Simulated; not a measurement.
# CH₃NO₂: single points with varied inputs

How do the results and run time of CH₃NO₂ respond when the settings are drawn wide?

The runs use an electronic-structure code, Gaussian basis; the settings change from run to run.

## (1) The relaxed structure

An earlier PBE0-D4 in a triple-zeta def2 set relaxation fixed the geometry.

SMILES `N=C(O)O`, 7 atoms, charge 0, spin multiplicity 1.

Atoms are counted from 1 here; the program's logs count them from 0.

Bond lengths: N1–C2 1.264 Å, N1–H5 1.013 Å, C2–O3 1.331 Å, C2–O4 1.340 Å, O3–H6 0.965 Å, O4–H7 0.961 Å. Angles: C2–N1–H5 113.5°, N1–C2–O3 121.7°, N1–C2–O4 130.2°, O3–C2–O4 108.1°, C2–O3–H6 105.8°, C2–O4–H7 108.8°.

## (2) B97/aug-cc-pVTZ

Contents of in.yaml:

```yaml
crystal:
  periodic: [false, false, false]
  atoms:
    - {symbol: N, position_ang: [-0.656781, 0.744881, 0.517174]}
    - {symbol: C, position_ang: [0.149377, -0.107749, 0.047670]}
    - {symbol: O, position_ang: [1.114730, -0.642163, 0.792031]}
    - {symbol: O, position_ang: [0.231505, -0.634764, -1.182003]}
    - {symbol: H, position_ang: [-1.340427, 1.068785, -0.156640]}
    - {symbol: H, position_ang: [1.024887, -0.241413, 1.664927]}
    - {symbol: H, position_ang: [-0.461992, -0.255576, -1.728760]}
basis:
  gaussian: {orbitals: aug-cc-pVTZ}
hamiltonian: {xc: {name: B97}}
```

Started as:

```bash
dft run in.yaml --threads 2 --pin off --events-out ev --progress --plain --max-ram 4352MiB
```

Standard output:

```text
Functional definition: B97
  name "B97"
  cite "Becke, J. Chem. Phys. 107, 8554 (1997) doi:10.1063/1.475007"
  parameter cx = 0.1943
  parameter cx0 = 0.8094
  parameter cx1 = 0.5073
  parameter cx2 = 0.7481
  parameter css0 = 0.1737
  parameter css1 = 2.3487
  parameter css2 = -2.4868
  parameter cos0 = 0.9454
  parameter cos1 = 0.7471
  parameter cos2 = -4.5961
  exchange = spin_sum(e_x_unif_s*poly(b97_u_x, cx0, cx1, cx2)) + cx*exact_x
  correlation = spin_sum(e_c_pw_same_spin*poly(b97_u_same, css0, css1, css2))
      + integral(e_c_pw_opposite_spin*poly(b97_u_opposite, cos0, cos1, cos2))
1032 factors; their error is unknown
mean field evaluation 1: about -6661.2970 eV, gradient 7.3e1 eV
mean field evaluation 2: about -6651.0616 eV, gradient 9.9e1 eV
mean field evaluation 4: about -6670.2073 eV, gradient 8.6e0 eV
mean field evaluation 8: about -6670.3159 eV, gradient 3.4e-1 eV
mean field evaluation 16: about -6670.3161 eV, gradient 3.9e-5 eV
mean field -6670.31606039 eV, -245.1295939169 hartree, gradient 3.9e-5 eV, S^2 0.000000; 0 other end points of the search recorded, 0 dependent functions left out
reference -6670.31609260 eV, -245.1295951003 hartree; 16, 16 occupied and 237, 237 virtual orbitals, 1032 factors
Total energy: -6670.31609260 eV, -245.1295951003 hartree
```

Run time: 6 s. Hardware: 2 threads of Arm Neoverse V2, shared host; peak memory 0.45 GiB.

## (3) RPBE/def2-TZVPP

Changes to in.yaml since step 2:

```diff
@@ -11,3 +11,3 @@
 basis:
-  gaussian: {orbitals: aug-cc-pVTZ}
-hamiltonian: {xc: {name: B97}}
+  gaussian: {orbitals: def2-TZVPP}
+hamiltonian: {xc: {name: RPBE}}
```

Same command.

Standard output:

```text
Functional definition: RPBE
  name "RPBE"
  cite "Hammer, Hansen & Nørskov, Phys. Rev. B 59, 7413 (1999) doi:10.1103/PhysRevB.59.7413"
  cite "Perdew, Burke & Ernzerhof, Phys. Rev. Lett. 77, 3865 (1996) doi:10.1103/PhysRevLett.77.3865"
  parameter kappa = 0.804
  parameter beta = 0.06672455060314922
  exchange = rpbe_x(kappa = kappa, mu = beta*pi^2/3)
  correlation = pbe_c(beta = beta)
814 factors; their error is unknown
mean field evaluation 1: about -6661.8068 eV, gradient 8.0e1 eV
mean field evaluation 2: about -6636.0931 eV, gradient 1.3e2 eV
mean field evaluation 4: about -6672.1926 eV, gradient 1.6e1 eV
mean field evaluation 8: about -6672.6590 eV, gradient 1.6e-1 eV
mean field evaluation 16: about -6672.6440 eV, gradient 3.0e-4 eV
mean field -6672.64397009 eV, -245.2151430203 hartree, gradient 8.4e-5 eV, S^2 0.000000; 0 other end points of the search recorded, 0 dependent functions left out
reference -6672.64399916 eV, -245.2151440887 hartree; 16, 16 occupied and 150, 150 virtual orbitals, 814 factors
Total energy: -6672.64399916 eV, -245.2151440887 hartree
```

Run time: 1.2 s. Hardware: 2 threads of Arm Neoverse V2, shared host.

## (4) PBE0-DH/def2-mTZVP

Changes to in.yaml since step 3:

```diff
@@ -11,3 +11,4 @@
 basis:
-  gaussian: {orbitals: def2-TZVPP}
-hamiltonian: {xc: {name: RPBE}}
+  gaussian: {orbitals: def2-mTZVP}
+hamiltonian: {xc: {name: PBE0-DH}}
+output: {forces: true}
```

Same command.

Standard output, shortened:

```text
Functional definition: PBE0-DH
  name "PBE0-DH"
  cite "Brémond & Adamo, J. Chem. Phys. 135, 024106 (2011) doi:10.1063/1.3604569"
  cite "Perdew, Burke & Ernzerhof, Phys. Rev. Lett. 77, 3865 (1996) doi:10.1103/PhysRevLett.77.3865"
[...]
860 factors; integrals over basis functions are off by at most 9.7e-4 eV
[...]
mean field -6661.30780894 eV, -244.7985467818 hartree, gradient 1.8e-6 eV, S^2 0.000000; 0 other end points of the search recorded, 0 dependent functions left out
4 core orbitals not correlated: weight in the atoms' cores, before any rotation towards them, 1.000 or more for the frozen orbitals, at most 0.000 for the correlated occupied ones
reference -6661.30782165 eV, -244.7985472491 hartree; 12, 12 occupied and 79, 79 virtual orbitals, 860 factors
second order -23.37814253 eV of doubles, -0.00000000 eV of singles
[...]
Total energy: -6664.23008947 eV, -244.9059386105 hartree
Atom 0 at    -0.656781     0.744881     0.517174 Å, force     0.085178    -0.109093    -0.100936 eV/Å
Atom 1 at     0.149377    -0.107749     0.047670 Å, force    -0.018257     0.040511     0.067993 eV/Å
Atom 2 at     1.114730    -0.642163     0.792031 Å, force    -0.096953     0.079951    -0.004664 eV/Å
Atom 3 at     0.231505    -0.634764    -1.182003 Å, force    -0.069533     0.083877     0.068575 eV/Å
Atom 4 at    -1.340427     1.068785    -0.156640 Å, force     0.033169    -0.017592     0.027768 eV/Å
Atom 5 at     1.024887    -0.241413     1.664927 Å, force     0.017623    -0.037096    -0.059608 eV/Å
Atom 6 at    -0.461992    -0.255576    -1.728760 Å, force     0.048773    -0.040558     0.000872 eV/Å
Dipole moment:    -0.242629     0.102262    -0.273103 e Å
```

It took 3.3 s on 2 threads of Arm Neoverse V2, shared host.

Largest force 0.171 eV/Å, dipole 1.82 D.

## (5) wB97M-V/6-31G

Options: finite nuclei, the search for lower states set to full.

Changes to in.yaml since step 4:

```diff
@@ -11,4 +11,5 @@
 basis:
-  gaussian: {orbitals: def2-mTZVP}
-hamiltonian: {xc: {name: PBE0-DH}}
+  gaussian: {orbitals: 6-31G, nuclear_model: gaussian}
+hamiltonian: {xc: {name: wB97M-V}}
+scf: {lower_state_search: full}
 output: {forces: true}
```

The command is unchanged.

Standard output, shortened:

```text
Functional definition: wB97M-V
  name "wB97M-V"
  cite "Mardirossian & Head-Gordon, J. Chem. Phys. 144, 214110 (2016) doi:10.1063/1.4952647"
  cite "Becke, J. Chem. Phys. 107, 8554 (1997) doi:10.1063/1.475007"
  cite "Vydrov & Van Voorhis, J. Chem. Phys. 133, 244103 (2010) doi:10.1063/1.3521275"
  # Of w^i u^j: cxij and so on, Table III.
[...]
  gx(w, u) = 1 - cx + cx01*u + cx10*w
  gss(w, u) = css00 + css04*u^4 + css10*w + css20*w^2 + css43*w^4*u^3
  gos(w, u) = cos00 + cos10*w + (cos20 + cos21*u)*w^2 + (cos60 + cos61*u)*w^6
[...]
      + integral(e_c_pw_mod_opposite_spin*gos(b97_w_opposite, b97_u_opposite)) + vv10(b, c)
505 factors; integrals over basis functions are off by at most 2.4e-4 eV
195 factors; integrals over basis functions are off by at most 4.4e-6 eV
[...]
mean field -6664.59067092 eV, -244.9191897344 hartree, gradient 4.2e-5 eV, S^2 0.000000; 0 other end points of the search recorded, 0 dependent functions left out
[...]
reference -6664.59069103 eV, -244.9191904736 hartree; 16, 16 occupied and 26, 26 virtual orbitals, 505 factors
Total energy: -6664.59069103 eV, -244.9191904736 hartree
Atom 0 at    -0.656781     0.744881     0.517174 Å, force    -0.598463     0.617214     0.305917 eV/Å
Atom 1 at     0.149377    -0.107749     0.047670 Å, force     0.195180    -0.106982     0.153729 eV/Å
Atom 2 at     1.114730    -0.642163     0.792031 Å, force     0.792027    -0.462500     0.545770 eV/Å
Atom 3 at     0.231505    -0.634764    -1.182003 Å, force     0.146792    -0.504277    -1.022534 eV/Å
Atom 4 at    -1.340427     1.068785    -0.156640 Å, force    -0.422436     0.360163     0.013499 eV/Å
Atom 5 at     1.024887    -0.241413     1.664927 Å, force     0.269949     0.062947     0.778457 eV/Å
Atom 6 at    -0.461992    -0.255576    -1.728760 Å, force    -0.383049     0.033437    -0.774838 eV/Å
Dipole moment:    -0.366603     0.212950    -0.255752 e Å
```

It took 2.4 s on 2 threads of Arm Neoverse V2, shared host.

Largest force 1.150 eV/Å, dipole 2.38 D.

## (6) B3LYP5/6-31G

Changes to in.yaml since step 5:

```diff
@@ -11,5 +11,4 @@
 basis:
-  gaussian: {orbitals: 6-31G, nuclear_model: gaussian}
-hamiltonian: {xc: {name: wB97M-V}}
-scf: {lower_state_search: full}
+  gaussian: {orbitals: 6-31G}
+hamiltonian: {xc: {name: B3LYP5}}
 output: {forces: true}
```

Launched as before.

Standard output, shortened:

```text
Functional definition: B3LYP5
  name "B3LYP5"
  cite "Stephens, Devlin, Chabalowski & Frisch, J. Phys. Chem. 98, 11623 (1994) doi:10.1021/j100096a001"
  cite "Becke, Phys. Rev. A 38, 3098 (1988) doi:10.1103/PhysRevA.38.3098"
  cite "Lee, Yang & Parr, Phys. Rev. B 37, 785 (1988) doi:10.1103/PhysRevB.37.785"
  cite "Vosko, Wilk & Nusair, Can. J. Phys. 58, 1200 (1980) doi:10.1139/p80-159"
[...]
505 factors; integrals over basis functions are off by at most 2.4e-4 eV
[...]
mean field -6663.45346004 eV, -244.8773980056 hartree, gradient 2.9e-5 eV, S^2 0.000000; 0 other end points of the search recorded, 0 dependent functions left out
[...]
reference -6663.45360820 eV, -244.8774034502 hartree; 16, 16 occupied and 26, 26 virtual orbitals, 505 factors
Total energy: -6663.45360820 eV, -244.8774034502 hartree
Atom 0 at    -0.656781     0.744881     0.517174 Å, force    -0.725821     0.777314     0.448324 eV/Å
Atom 1 at     0.149377    -0.107749     0.047670 Å, force     0.205329    -0.125129     0.127907 eV/Å
Atom 2 at     1.114730    -0.642163     0.792031 Å, force     0.929234    -0.573258     0.558161 eV/Å
Atom 3 at     0.231505    -0.634764    -1.182003 Å, force     0.252890    -0.641856    -1.152484 eV/Å
Atom 4 at    -1.340427     1.068785    -0.156640 Å, force    -0.476202     0.392326    -0.021538 eV/Å
Atom 5 at     1.024887    -0.241413     1.664927 Å, force     0.264360     0.096643     0.856276 eV/Å
Atom 6 at    -0.461992    -0.255576    -1.728760 Å, force    -0.449790     0.073959    -0.816646 eV/Å
Dipole moment:    -0.354450     0.204992    -0.249684 e Å
```

Wall time 0.55 s (2 threads of Arm Neoverse V2, shared host).

Largest force 1.343 eV/Å, dipole 2.30 D.

## (7) B97/def2-TZVPD

This run has unrestricted orbitals.

Changes to in.yaml since step 6:

```diff
@@ -11,4 +11,5 @@
 basis:
-  gaussian: {orbitals: 6-31G}
-hamiltonian: {xc: {name: B3LYP5}}
+  gaussian: {orbitals: def2-TZVPD}
+magnetization: {spin_polarized: true, initial_magnetization: 0}
+hamiltonian: {xc: {name: B97}}
 output: {forces: true}
```

The command is unchanged.

Standard output, shortened:

```text
Functional definition: B97
  name "B97"
  cite "Becke, J. Chem. Phys. 107, 8554 (1997) doi:10.1063/1.475007"
[...]
      + integral(e_c_pw_opposite_spin*poly(b97_u_opposite, cos0, cos1, cos2))
874 factors; their error is unknown
[...]
mean field -6670.47804269 eV, -245.1355466563 hartree, gradient 1.3e-5 eV, S^2 0.000000; 0 other end points of the search recorded, 0 dependent functions left out
[...]
reference -6670.47807461 eV, -245.1355478295 hartree; 16, 16 occupied and 165, 165 virtual orbitals, 874 factors
Total energy: -6670.47807461 eV, -245.1355478295 hartree
Atom 0 at    -0.656781     0.744881     0.517174 Å, force    -0.240220     0.285232     0.223318 eV/Å
Atom 1 at     0.149377    -0.107749     0.047670 Å, force     0.003989    -0.016981    -0.036186 eV/Å
Atom 2 at     1.114730    -0.642163     0.792031 Å, force     0.286884    -0.181290     0.160450 eV/Å
Atom 3 at     0.231505    -0.634764    -1.182003 Å, force     0.080437    -0.183402    -0.310606 eV/Å
Atom 4 at    -1.340427     1.068785    -0.156640 Å, force    -0.087264     0.051325    -0.059082 eV/Å
Atom 5 at     1.024887    -0.241413     1.664927 Å, force     0.028618     0.018663     0.114868 eV/Å
Atom 6 at    -0.461992    -0.255576    -1.728760 Å, force    -0.072443     0.026453    -0.092762 eV/Å
Dipole moment:    -0.211874     0.088202    -0.241426 e Å
```

It took 8 s on 2 threads of Arm Neoverse V2, shared host; peak memory 0.45 GiB.

Largest force 0.435 eV/Å, dipole 1.60 D, ⟨S²⟩ 0.000.

## (8) wB97X/x2c-TZVPPall

This run has the search for lower states set to off.

Changes to in.yaml since step 7:

```diff
@@ -11,5 +11,4 @@
 basis:
-  gaussian: {orbitals: def2-TZVPD}
-magnetization: {spin_polarized: true, initial_magnetization: 0}
-hamiltonian: {xc: {name: B97}}
-output: {forces: true}
+  gaussian: {orbitals: x2c-TZVPPall}
+hamiltonian: {xc: {name: wB97X}}
+scf: {lower_state_search: off}
```

Same command.

Standard output, shortened:

```text
Functional definition: wB97X
  name "wB97X"
  cite "Chai & Head-Gordon, J. Chem. Phys. 128, 084106 (2008) doi:10.1063/1.2834918"
  cite "Becke, J. Chem. Phys. 107, 8554 (1997) doi:10.1063/1.475007"
[...]
  # The coefficients of nought are those of the uniform gas.
[...]
      + exact_x_lr(omega)
[...]
      + integral(e_c_pw_opposite_spin*poly(b97_u_opposite, 1, cos1, cos2, cos3, cos4))
[...]
814 factors; their error is unknown
186 factors; integrals over basis functions are off by at most 7.1e-6 eV
[...]
mean field -6675.18292965 eV, -245.3084480632 hartree, gradient 3.4e-6 eV, S^2 0.000000; 0 other end points of the search recorded, 0 dependent functions left out
reference -6675.18290727 eV, -245.3084472408 hartree; 16, 16 occupied and 150, 150 virtual orbitals, 814 factors
Total energy: -6675.18290727 eV, -245.3084472408 hartree
Relativity: scalar
Checks for a lower state left out: stability, starts, cluster_reference, orbital_swaps, neighbouring_geometries, increment
```

Wall time 2.3 s (2 threads of Arm Neoverse V2, shared host); peak memory 0.3 GiB.

## (9) B3LYP/def2-TZVPP

This run has atoms shaken by 0.08 Å, a point charge of 0.50 e beside it, D3(BJ) dispersion.

Contents of in.yaml:

```yaml
crystal:
  periodic: [false, false, false]
  atoms:
    - {symbol: N, position_ang: [-0.643649, 0.773710, 0.532682]}
    - {symbol: C, position_ang: [0.036053, -0.110177, -0.067660]}
    - {symbol: O, position_ang: [1.277569, -0.553925, 0.736944]}
    - {symbol: O, position_ang: [0.312260, -0.616066, -1.227956]}
    - {symbol: H, position_ang: [-1.323983, 1.087825, -0.089523]}
    - {symbol: H, position_ang: [1.029325, -0.275301, 1.736016]}
    - {symbol: H, position_ang: [-0.321055, -0.299999, -1.682236]}
basis:
  gaussian: {orbitals: def2-TZVPP, point_charges: [{charge: 0.50, position_ang: [5.201, -0.805, -0.125]}]}
hamiltonian: {xc: {name: B3LYP}, dispersion: d3bj}
output: {forces: true}
```

Same command.

Standard output, shortened:

```text
Functional definition: B3LYP
  name "B3LYP"
  cite "Stephens, Devlin, Chabalowski & Frisch, J. Phys. Chem. 98, 11623 (1994) doi:10.1021/j100096a001"
  cite "Becke, Phys. Rev. A 38, 3098 (1988) doi:10.1103/PhysRevA.38.3098"
  cite "Lee, Yang & Parr, Phys. Rev. B 37, 785 (1988) doi:10.1103/PhysRevB.37.785"
  cite "Vosko, Wilk & Nusair, Can. J. Phys. 58, 1200 (1980) doi:10.1139/p80-159"
[...]
814 factors; their error is unknown
[...]
mean field -6671.15713042 eV, -245.1605026702 hartree, gradient 2.7e-5 eV, S^2 0.000000; 0 other end points of the search recorded, 0 dependent functions left out
[...]
reference -6671.15732438 eV, -245.1605097979 hartree; 16, 16 occupied and 150, 150 virtual orbitals, 814 factors
Total energy: -6671.31866443 eV, -245.1664389355 hartree
Atom 0 at    -0.643649     0.773710     0.532682 Å, force     0.710612    -1.852781    -0.751365 eV/Å
Atom 1 at     0.036053    -0.110177    -0.067660 Å, force     6.093035     0.384662     6.095526 eV/Å
Atom 2 at     1.277569    -0.553925     0.736944 Å, force    -3.564663     1.278063     2.047928 eV/Å
Atom 3 at     0.312260    -0.616066    -1.227956 Å, force     5.206918    -3.210279     3.914185 eV/Å
Atom 4 at    -1.323983     1.087825    -0.089523 Å, force    -2.040882     1.170041    -1.003422 eV/Å
Atom 5 at     1.029325    -0.275301     1.736016 Å, force     0.812035    -0.850024    -3.505072 eV/Å
Atom 6 at    -0.321055    -0.299999    -1.682236 Å, force    -7.122419     3.082000    -6.813385 eV/Å
Dipole moment:    -0.568677     0.141178    -0.373313 e Å
```

It took 2.1 s on 2 threads of Arm Neoverse V2, shared host; peak memory 0.27 GiB.

Largest force 10.327 eV/Å, dipole 3.34 D.

## (10) r2SCAN50/pcseg-2

This run has density fitting with def2-universal-jkfit, D3(BJ) dispersion.

Contents of in.yaml:

```yaml
crystal:
  periodic: [false, false, false]
  atoms:
    - {symbol: N, position_ang: [-0.656781, 0.744881, 0.517174]}
    - {symbol: C, position_ang: [0.149377, -0.107749, 0.047670]}
    - {symbol: O, position_ang: [1.114730, -0.642163, 0.792031]}
    - {symbol: O, position_ang: [0.231505, -0.634764, -1.182003]}
    - {symbol: H, position_ang: [-1.340427, 1.068785, -0.156640]}
    - {symbol: H, position_ang: [1.024887, -0.241413, 1.664927]}
    - {symbol: H, position_ang: [-0.461992, -0.255576, -1.728760]}
basis:
  gaussian: {orbitals: pcseg-2, fitting: {mean_field: def2-universal-jkfit}}
hamiltonian: {xc: {name: r2SCAN50}, dispersion: d3bj}
output: {forces: true}
```

Launched as before.

Standard output, shortened:

```text
Warning: the engine holds no damping parameters fitted to this dispersion correction and functional, so the run takes those fitted to r2scan50 beside the three-body term, which d3bj leaves out (hamiltonian.dispersion, under Limitations)
Functional definition: r2SCAN50
  name "r2SCAN50"
  cite "Bursch, Neugebauer, Ehlert & Grimme, J. Chem. Phys. 156, 134105 (2022) doi:10.1063/5.0086040"
  cite "Furness, Kaplan, Ning, Perdew & Sun, J. Phys. Chem. Lett. 11, 8208 (2020) doi:10.1021/acs.jpclett.0c02405"
  cite "Furness, Kaplan, Ning, Perdew & Sun, J. Phys. Chem. Lett. 11, 9248 (2020) doi:10.1021/acs.jpclett.0c03077"
  parent r2scan
[...]
360 factors; integrals over basis functions are off by at most 9.0e-1 eV
[...]
mean field -6667.20419608 eV, -245.0152350125 hartree, gradient 7.5e-6 eV, S^2 0.000000; 0 other end points of the search recorded, 0 dependent functions left out
[...]
reference -6667.20420095 eV, -245.0152351917 hartree; 16, 16 occupied and 146, 146 virtual orbitals, 360 factors
Total energy: -6667.23418471 eV, -245.0163370743 hartree
Atom 0 at    -0.656781     0.744881     0.517174 Å, force     0.332523    -0.554378    -0.738326 eV/Å
Atom 1 at     0.149377    -0.107749     0.047670 Å, force     0.014542     0.023138     0.095418 eV/Å
Atom 2 at     1.114730    -0.642163     0.792031 Å, force    -0.699330     0.677080     0.238537 eV/Å
Atom 3 at     0.231505    -0.634764    -1.182003 Å, force    -0.662151     0.685370     0.346318 eV/Å
Atom 4 at    -1.340427     1.068785    -0.156640 Å, force     0.375631    -0.197784     0.317175 eV/Å
Atom 5 at     1.024887    -0.241413     1.664927 Å, force     0.089585    -0.325343    -0.670864 eV/Å
Atom 6 at    -0.461992    -0.255576    -1.728760 Å, force     0.549200    -0.308083     0.411742 eV/Å
Dipole moment:    -0.241764     0.106201    -0.260573 e Å
```

Run time: 2.7 s. Hardware: 2 threads of Arm Neoverse V2, shared host.

Largest force 1.014 eV/Å, dipole 1.78 D.

## (11) All runs side by side

```csv
level,charge,multiplicity,geometry,functions,energy (eV),time
B97/aug-cc-pVTZ,0,1,relaxed,253,-6670.316,6 s
RPBE/def2-TZVPP,0,1,relaxed,166,-6672.644,1.2 s
PBE0-DH/def2-mTZVP,0,1,relaxed,95,-6664.230,3.3 s
wB97M-V/6-31G,0,1,relaxed,42,-6664.591,2.4 s
B3LYP5/6-31G,0,1,relaxed,42,-6663.454,0.55 s
B97/def2-TZVPD,0,1,relaxed,181,-6670.478,8 s
wB97X/x2c-TZVPPall,0,1,relaxed,166,-6675.183,2.3 s
B3LYP/def2-TZVPP,0,1,"shaken, point charge",166,-6671.319,2.1 s
r2SCAN50/pcseg-2,0,1,relaxed,162,-6667.234,2.7 s
```

## (12) Summary of results

| quantity | value |
| --- | --- |
| runs | 9 |
| quickest | B3LYP5/6-31G, 0.55 s |
| slowest | B97/def2-TZVPD, 8 s |
| spread of total energies, same state and geometry | 11.7 eV |
| dipole, same state and geometry | 1.60 to 2.38 D |

In words: Run time spans a factor of 15, from B3LYP5/6-31G to B97/def2-TZVPD. The jobs differ in tasks and options as well as level. Total energies at one charge and spin differ by 12 eV between levels, so only differences within one level mean anything. At the PBE0-D4/def2-TZVP geometry and in the same state, runs without warnings or point charges leave forces up to 1.34 eV/Å (B3LYP5/6-31G). At that geometry and state the dipole changes by 49 % between the lowest and highest value.
